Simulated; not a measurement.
Molecule: C4H6, charge 0, multiplicity 1. SMILES: C1[C@H]2C[C@@H]12
Structure (B3LYP-D3(BJ)/def2-TZVP minimum search):
```
C
H 1 1.0762
C 1 1.4850 2 129.32
H 3 1.0762 1 129.32 2 0.00
C 1 1.4947 2 129.86 3 -81.22
H 5 1.0847 1 116.94 2 11.34
H 5 1.0895 6 114.30 1 146.14
C 1 1.4947 2 129.86 3 81.22
H 8 1.0847 1 116.94 2 -11.34
H 8 1.0895 9 114.30 3 146.14
```
Charge 0, spin multiplicity 1.

Property: enthalpy of formation at 298 K, in kcal/mol. Terms: open shells spin-unrestricted; 6-311+G** with 5d; non-relativistic; valence correlation only; spin-orbit terms left out; LANL2DZ all-electron up to Ne; 6-31G* and kin with 6d, 5d where marked; no dispersion term unless named. Basis-set limits of correlation are two-point, X^-3; Hartree-Fock from the larger set. The bracket is a focal-point correction in the basis named. First-principles rows: single points at B3LYP-D3(BJ) geometries, with unscaled harmonic terms from B3LYP/6-31G* at its own minima, enthalpies of formation by atomisation with measured atoms.

Measured values: G2/97 table in ASE (Curtiss et al.); they hold spin-orbit and core effects, anharmonicity. For C1[C@H]2C[C@@H]12 (enthalpy of formation at 298 K) the tabulated value and RI-MP2/CBS(cc-pVTZ,cc-pVQZ)+[CCSD(T)-MP2]/cc-pVTZ part by 4.5 kcal/mol: another conformer or state, missing terms or a fault of the table's entry are possible.

Value to compare with, the measured value: 51.9 kcal/mol.

| level | program | enthalpy of formation at 298 K (kcal/mol) | error |
|---|---|---|---|
| B3LYP/STO-3G | unnamed code | -106.7 | -158.6 |
| B3LYP/3-21G | unnamed code | 86.1 | 34.2 |
| B3LYP/LANL2DZ | unnamed code | 101.6 | 49.7 |
| B3LYP/6-31G | unnamed code | 87.7 | 35.8 |
| B3LYP/6-31G* | unnamed code | 60.4 | 8.5 |
| B3LYP/6-31+G* | unnamed code | 69.1 | 17.2 |
| B3LYP/6-31G** | unnamed code | 54.6 | 2.7 |
| B3LYP/def2-SVP | unnamed code | 52.2 | 0.3 |
| B3LYP/cc-pVDZ | unnamed code | 74.9 | 23.0 |
| B3LYP/6-311+G** | unnamed code | 68.0 | 16.1 |
| B3LYP/def2-TZVPD | unnamed code | 62.6 | 10.7 |
| RI-MP2/CBS(cc-pVTZ,cc-pVQZ)+[CCSD(T)-MP2]/cc-pVTZ | unnamed code | 56.4 | 4.5 |

Among the 10 habitual levels, B3LYP/STO-3G lies farthest from the measured value (-158.6 kcal/mol) and B3LYP/def2-SVP nearest (0.3); 9 of 10 lie above it, and their mean absolute error is 34.6 kcal/mol, the median 20.1. One case shows no general order.

The sets are all those run for this method; runs whose electronic state is in doubt are left out.
